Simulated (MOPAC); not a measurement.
**C6H10 (1,5-hexadiene) at MNDO**

What is the adiabatic ionisation energy of C6H10 (1,5-hexadiene) at MNDO? 

The calculation is run with MOPAC 23.2.5.

2 further runs of the same task are left out: 2 that didn't finish.

**What was measured.**

CRC Handbook of Chemistry and Physics quotes, for the gas at 298.15 K: heat of formation 20.1 kcal/mol.

The runs below are set against these values where they give the same quantity.

### Step 1. The system as given

C6H10: 16 atoms, total charge 0, spin state singlet. As SMILES, `C=CCCC=C`. All atoms were displaced at random from a relaxed shape. The run starts from this shape.

Bond lengths: C1–C2 1.349 Å, C2–C3 1.481 Å, C3–C4 1.550 Å, C4–C5 1.497 Å, C5–C6 1.315 Å, C1–H7 1.089 Å, C1–H8 1.094 Å, C2–H9 1.108 Å, C3–H10 1.097 Å, C3–H11 1.099 Å, C4–H12 1.093 Å, C4–H13 1.082 Å, C5–H14 1.082 Å, C6–H15 1.097 Å, C6–H16 1.071 Å. Some angles: C1–C2–C3 125.4°, C2–C3–C4 112.4°, C3–C4–C5 112.4°, C4–C5–C6 125.4°, C1–C2–H9 117.4°, C3–C2–H9 117.3°, C2–C1–H7 120.3°, C2–C1–H8 120.4°, C2–C3–H10 109.5°, C2–C3–H11 110.9°.

### Step 2. A structure relaxation at MNDO

Contents of input.mop:

```
MNDO GNORM=0.02 DISP PRECISE CYCLES=300 GRADIENTS AUX(PRECISION=6) T=10M THREADS=1
MNDO optimise
C=CCCC=C
C      0.320114 1    -0.382601 1     2.461602 1
C      0.942212 1     0.205348 1     1.419275 1
C      1.129937 1    -0.400304 1     0.080801 1
C      0.441958 1     0.419582 1    -1.040987 1
C     -1.050673 1     0.406148 1    -0.924794 1
C     -1.881440 1    -0.050651 1    -1.836165 1
H     -0.052871 1    -1.401725 1     2.375021 1
H      0.251260 1     0.129239 1     3.425989 1
H      1.335355 1     1.229349 1     1.572849 1
H      2.200285 1    -0.445298 1    -0.154448 1
H      0.763760 1    -1.436393 1     0.065363 1
H      0.728219 1    -0.006544 1    -2.005898 1
H      0.815655 1     1.433811 1    -0.988774 1
H     -1.451946 1     0.766661 1     0.012649 1
H     -1.509898 1    -0.436120 1    -2.793353 1
H     -2.943756 1    -0.035847 1    -1.704071 1
```

The run is started by

```console
mopac input.mop
```

input.out:

```text
MOPAC v23.2.5
MNDO CALCULATION RESULTS
[...]
 *  GNORM      - EXIT WHEN GRADIENT NORM DROPS BELOW 0.020
[...]
           Empirical Formula: C6 H10  =    16 atoms
      MOLECULAR POINT GROUP   :   C1
[...]
 CYCLE:     1 TIME:   0.008 TIME LEFT: 10.00M  GRAD.:    92.237 HEAT:  24.48887
[...]
 CYCLE:    91 TIME:   0.000 TIME LEFT:  9.99M  GRAD.:     0.092 HEAT:  19.81157
[...]
     SCF FIELD WAS ACHIEVED
[...]
                              SUM =         19.81157 KCAL/MOL = FINAL HEAT OF FORMATION
          TOTAL ENERGY            =       -908.26380 EV
          ELECTRONIC ENERGY       =      -3710.87749 EV
          CORE-CORE REPULSION     =       2802.61369 EV
          COSMO AREA              =        145.01 SQUARE ANGSTROMS
          COSMO VOLUME            =        136.41 CUBIC ANGSTROMS
          GRADIENT NORM           =          0.09245          =       0.02311 PER ATOM
          IONIZATION POTENTIAL    =          9.797994 EV
          HOMO LUMO ENERGIES (EV) =         -9.798  1.066
          NO. OF FILLED LEVELS    =         17
          MOLECULAR WEIGHT        =         82.1450         POINT GROUP:  C1
[...]
                             CARTESIAN COORDINATES
   1    C        0.290517796    -0.452784217     2.448026505
   2    C        0.951202299     0.153185026     1.451408728
   3    C        1.126795635    -0.359005529     0.048581676
   4    C        0.465349043     0.500092985    -1.051084909
   5    C       -1.037043360     0.548823457    -1.002684350
   6    C       -1.885280423    -0.188777149    -1.733174270
   7    H       -0.228317457    -1.405232792     2.352561053
   8    H        0.224841697    -0.023633859     3.447381996
   9    H        1.445914723     1.111908616     1.644542005
  10    H        2.222404835    -0.404205208    -0.163424437
  11    H        0.761930096    -1.407945984    -0.040110360
  12    H        0.806762175     0.109086856    -2.038406185
  13    H        0.855359285     1.543364043    -0.994577865
[...]
              NET ATOMIC CHARGES AND DIPOLE CONTRIBUTIONS
  ATOM NO.   TYPE          CHARGE      No. of ELECS.   s-Pop       p-Pop
    1          C          -0.053768        4.0538     1.22946     2.82431
    2          C          -0.116643        4.1166     1.22269     2.89395
    3          C           0.033952        3.9660     1.20698     2.75906
    4          C           0.033703        3.9663     1.20695     2.75935
    5          C          -0.115591        4.1156     1.22283     2.89276
    6          C          -0.055563        4.0556     1.22950     2.82607
    7          H           0.041024        0.9590     0.95898
    8          H           0.037831        0.9622     0.96217
    9          H           0.048796        0.9512     0.95120
   10          H           0.004097        0.9959     0.99590
   11          H           0.005123        0.9949     0.99488
   12          H           0.002485        0.9975     0.99752
[...]
 DIPOLE           X         Y         Z       TOTAL
 POINT-CHG.    -0.037    -0.107    -0.020     0.115
 HYBRID        -0.018     0.065     0.051     0.084
 SUM           -0.055    -0.042     0.031     0.076
[...]
 * JOB ENDED NORMALLY *
[...]
```

Run time: 0.44 s. Hardware: 1 thread of Arm Neoverse N1, shared host.

The path in brief:

```csv
step,energy from the first frame kept (eV),largest force (eV/Å)
0,0.0000,1.7718
4,-0.1277,1.0608
8,-0.1669,0.4342
12,-0.1803,0.3074
16,-0.1891,0.2192
20,-0.1923,0.0906
24,-0.1944,0.0568
28,-0.1952,0.0201
32,-0.1959,0.0257
36,-0.1967,0.0425
40,-0.1992,0.0448
44,-0.2004,0.0229
48,-0.2007,0.0082
52,-0.2008,0.0138
56,-0.2009,0.0123
60,-0.2014,0.0197
64,-0.2022,0.0446
68,-0.2026,0.0383
72,-0.2028,0.0050
76,-0.2028,0.0039
80,-0.2028,0.0106
84,-0.2028,0.0053
88,-0.2028,0.0084
90,-0.2028,0.0016
```

After the run. Bond lengths: C1–C2 1.341 Å, C2–C3 1.504 Å, C3–C4 1.544 Å, C4–C5 1.504 Å, C5–C6 1.341 Å, C1–H7 1.089 Å, C1–H8 1.090 Å, C2–H9 1.096 Å, C3–H10 1.117 Å, C3–H11 1.114 Å, C4–H12 1.115 Å, C4–H13 1.115 Å, C5–H14 1.096 Å, C6–H15 1.089 Å, C6–H16 1.090 Å. Some angles: C1–C2–C3 126.7°, C2–C3–C4 115.1°, C3–C4–C5 115.0°, C4–C5–C6 126.6°, C1–C2–H9 119.1°, C3–C2–H9 114.2°, C2–C1–H7 124.4°, C2–C1–H8 122.2°, C2–C3–H10 107.8°, C2–C3–H11 110.9°.

### Step 3. The doublet cation: a structure relaxation at MNDO

Contents of mol.mop:

```
MNDO DISP CHARGE=1 GNORM=0.05 CYCLES=300 DOUBLET AUX(PRECISION=6) T=10M THREADS=1
C6H10, MNDO

C      0.290518 1    -0.452784 1     2.448027 1
C      0.951202 1     0.153185 1     1.451409 1
C      1.126796 1    -0.359006 1     0.048582 1
C      0.465349 1     0.500093 1    -1.051085 1
C     -1.037043 1     0.548823 1    -1.002684 1
C     -1.885280 1    -0.188777 1    -1.733174 1
H     -0.228317 1    -1.405233 1     2.352561 1
H      0.224842 1    -0.023634 1     3.447382 1
H      1.445915 1     1.111909 1     1.644542 1
H      2.222405 1    -0.404205 1    -0.163424 1
H      0.761930 1    -1.407946 1    -0.040110 1
H      0.806762 1     0.109087 1    -2.038406 1
H      0.855359 1     1.543364 1    -0.994578 1
H     -1.440386 1     1.284671 1    -0.298014 1
H     -1.578401 1    -0.940951 1    -2.458206 1
H     -2.966608 1    -0.083780 1    -1.651049 1
```

The run is started by

```console
mopac mol.mop
```

mol.out (excerpt; [...] marks lines left out):

```text
MOPAC v23.2.5
MNDO CALCULATION RESULTS
[...]
 *  GNORM      - EXIT WHEN GRADIENT NORM DROPS BELOW 0.050
[...]
           Empirical Formula: C6 H10  =    16 atoms
      MOLECULAR POINT GROUP   :   C1
[...]
 CYCLE:     1 TIME:   0.023 TIME LEFT: 10.00M  GRAD.:   185.288 HEAT:  237.9951
[...]
 CYCLE:    82 TIME:   0.000 TIME LEFT:  9.99M  GRAD.:     0.044 HEAT:  231.9235
[...]
     SCF FIELD WAS ACHIEVED
[...]
                              SUM =        231.92346 KCAL/MOL = FINAL HEAT OF FORMATION
          TOTAL ENERGY            =       -899.06576 EV
          ELECTRONIC ENERGY       =      -3692.18085 EV
          CORE-CORE REPULSION     =       2793.11509 EV
          COSMO AREA              =        145.66 SQUARE ANGSTROMS
          COSMO VOLUME            =        137.58 CUBIC ANGSTROMS
          GRADIENT NORM           =          0.04445          =       0.01111 PER ATOM
          IONIZATION POTENTIAL    =         13.799313 EV
          ALPHA SOMO LUMO (EV)    =        -13.842 -6.979
          BETA  SOMO LUMO (EV)    =        -13.799 -8.435
          NO. OF ALPHA ELECTRONS  =         17
          NO. OF BETA  ELECTRONS  =         16
          MOLECULAR WEIGHT        =         82.1450         POINT GROUP:  C1
[...]
                             CARTESIAN COORDINATES
[...]
              NET ATOMIC CHARGES AND DIPOLE CONTRIBUTIONS
  ATOM NO.   TYPE          CHARGE      No. of ELECS.   s-Pop       p-Pop
    1          C           0.189589        3.8104     1.28910     2.52131
    2          C           0.207561        3.7924     1.28155     2.51089
    3          C          -0.076455        4.0765     1.22476     2.85170
    4          C           0.066889        3.9331     1.21186     2.72125
    5          C          -0.207646        4.2076     1.22160     2.98604
    6          C           0.045391        3.9546     1.23773     2.71688
    7          H           0.115750        0.8843     0.88425
    8          H           0.115403        0.8846     0.88460
    9          H           0.117947        0.8821     0.88205
   10          H           0.091162        0.9088     0.90884
   11          H           0.062706        0.9373     0.93729
   12          H           0.054101        0.9459     0.94590
[...]
                    (S**2)  =    0.772111
[...]
 * JOB ENDED NORMALLY *
[...]
```

It took 0.55 s on 1 thread of Arm Neoverse N1, shared host.

The path in brief:

```csv
step,energy from the first frame kept (eV),largest force (eV/Å)
0,0.0000,5.8644
4,-0.2550,0.6277
8,-0.2599,0.1009
12,-0.2605,0.0360
16,-0.2606,0.0140
20,-0.2608,0.0174
24,-0.2610,0.0106
28,-0.2611,0.0094
32,-0.2611,0.1110
36,-0.2618,0.0115
40,-0.2619,0.0086
44,-0.2620,0.0147
48,-0.2620,0.0052
52,-0.2621,0.0093
56,-0.2625,0.0348
60,-0.2631,0.0080
64,-0.2632,0.0184
68,-0.2632,0.0205
72,-0.2633,0.0025
76,-0.2633,0.0019
80,-0.2633,0.0011
81,-0.2633,0.0011
```

After the run. Bond lengths: C1–C2 1.429 Å, C2–C3 1.480 Å, C3–C4 1.570 Å, C4–C5 1.497 Å, C5–C6 1.346 Å, C1–H7 1.091 Å, C1–H8 1.091 Å, C2–H9 1.100 Å, C3–H10 1.119 Å, C3–H11 1.113 Å, C4–H12 1.114 Å, C4–H13 1.113 Å, C5–H14 1.096 Å, C6–H15 1.090 Å, C6–H16 1.090 Å. Some angles: C1–C2–C3 125.7°, C2–C3–C4 114.1°, C3–C4–C5 114.3°, C4–C5–C6 126.4°, C1–C2–H9 117.3°, C3–C2–H9 117.0°, C2–C1–H7 122.9°, C2–C1–H8 120.9°, C2–C3–H10 107.8°, C2–C3–H11 112.0°.

### Step 4. Results

At MNDO:

| quantity | value |
| --- | --- |
| run 1, MNDO: total energy at the end | -33.37808 Eh |
| run 1, MNDO: dipole moment | 0.08 D |
| run 1, MNDO: HOMO energy | -9.80 eV |
| run 1, MNDO: LUMO energy | 1.07 eV |
| run 1, MNDO: HOMO–LUMO gap | 10.86 eV |
| run 1, MNDO: heat of formation | 19.8 kcal/mol |
| doublet cation: total energy at the end | -33.04006 Eh |
| doublet cation: HOMO energy (over α and β) | -13.80 eV |
| doublet cation: LUMO energy (over α and β) | -8.44 eV |
| doublet cation: heat of formation | 231.9 kcal/mol |
| doublet cation: ⟨S²⟩ | 0.772 |
| adiabatic ionisation energy (to the doublet cation, no zero-point term) | 9.198 eV |

What this shows: The adiabatic ionisation energy (to the doublet cation, no zero-point term) is 9.20 eV (212 kcal/mol). The optimisation (run 1, MNDO) took 90 steps and changed the energy by -0.203 eV. The measured heat of formation at 298 K is 20.1 kcal/mol (CRC Handbook of Chemistry and Physics); the method is off by -0.3 kcal/mol. The optimisation (doublet cation) took 81 steps and changed the energy by -0.263 eV.
